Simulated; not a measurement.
For HfO2 (P2₁/c, No. 14), LDA (plane waves, PAW) gives:

| Item | Result |
|---|---|
| volume per atom | 11.12 Å³/atom |
| bulk modulus | 188 GPa |
| cohesive energy | 8.92 eV/atom |
| band gap | 3.94 eV |
| enthalpy of formation | -3.868 eV/atom |

**Question.** What does r²SCAN (PAW) give for the same quantities?

**Answer.** 
- equilibrium volume per atom: 11.53 Å³/atom (goes up by 3.7 %)
- bulk modulus: 191 GPa (rises by 1.6 %)
- cohesive energy: 7.82 eV/atom (drops by 1.10 eV/atom)
- band gap: 4.59 eV (goes up by 0.65 eV)
- formation enthalpy: -3.802 eV/atom (moves by +0.066 eV/atom)

For comparison: band gap 5.7 eV (measured, temperature not stated, no zero-point or thermal correction, sources range from 5.70 to 5.84; as tabulated in Choudhary et al. (2018), arXiv:1804.01032).

Changes are worked out from the printed values.

Unless a cell is named, each level is at its own relaxed cell (LDA 11.12, r²SCAN 11.53 Å³/atom).

Levels without +SOC leave out spin–orbit coupling, which shifts energies and cells of such heavy elements.

Levels without +SOC have no spin–orbit coupling; where heavier elements are present it shifts gaps, mostly down, and can invert bands. Density-functional gaps are differences of (generalised) Kohn–Sham levels.

Caveats: the relaxation could not lower the start's symmetry, so the cell can be a saddle point above a distorted one (LDA, r²SCAN). The program's density-functional and Hartree–Fock values are scalar-relativistic unless marked +SOC, with PAW data made under PBE.
